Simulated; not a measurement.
In r²SCAN (plane waves, PAW), Mg in the hcp (Mg type) structure (P6_3/mmc) relaxes to a = 3.194 Å, c = 5.105 Å. Mg has 12 nearest neighbours from 3.15 Å (anticuboctahedral).

Electronic character: metallic (no gap).

Measured, for comparison: V (Å³/atom) 22.65 [static lattice; 0 K; as given in K. Lejaeghere, V. Van Speybroeck, G. Van Oost et al., Critical reviews in solid state and materials sciences (2013), arXiv:1204.2733] against 22.55. The calculation is for a static lattice.

Symmetry was held in the r²SCAN relaxation. Axis ratios of metals converge slowly with the k-mesh, so a and c are less sure than the volume.

Potentials: the later of the program's two PAW sets.
